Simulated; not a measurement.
In PBEsol (plane waves, PAW), SnO2 in the rutile structure (P4_2/mnm) relaxes to a = 4.769 Å, c = 3.212 Å. Sn has 6 nearest neighbours from 2.07 Å (octahedral); O has 3 nearest neighbours from 2.07 Å (trigonal planar). Its formation energy from the elements is -1.69 eV/atom, with no fitted shifts.

The Kohn–Sham gap is 0.92 eV (direct). The valence maximum lies at Γ and the conduction minimum at Γ. HSE06 on the same cell gives 2.75 eV. Gap from PBEsol with spin–orbit coupling: 0.93 eV. The electron mass is 0.17, 0.19, 0.19 mₑ (principal values). The hole mass is 1.3, 1.3, 1.7 mₑ (principal values).

The bulk modulus is 185 GPa. The relaxed-ion elastic constants in GPa are C11 = 230, C12 = 162, C13 = 143, C33 = 404, C44 = 89.5, C66 = 191. The elastic constants imply a Debye temperature near 519 K. Perturbation theory gives ε∞ = 4.59 (xx = yy), 4.90 (zz). Born charges are Sn +4.28, O -2.14 e.

Measured, for comparison: a (Å) 4.737 [room temperature; as given in Zenji Hiroi, Progress in Solid State Chemistry (2015), arXiv:1503.02262] against 4.769; c (Å) 3.186 [room temperature; as given in Zenji Hiroi, Progress in Solid State Chemistry (2015), arXiv:1503.02262] against 3.212; ε∞ 4.06 [temperature not stated; as given in Jiangang He, Cesare Franchini, Journal of Physics Condensed Matter (2017), arXiv:1706.08159] against 4.70. The calculation is for a static lattice.

The PBEsol relaxation kept the symmetry of its start. The references are the lowest solids computed at this level, not always the standard phases (solids in place of the gases). Spin–orbit coupling is left out wherever it is not named.

Potentials: the later of the program's two PAW sets.
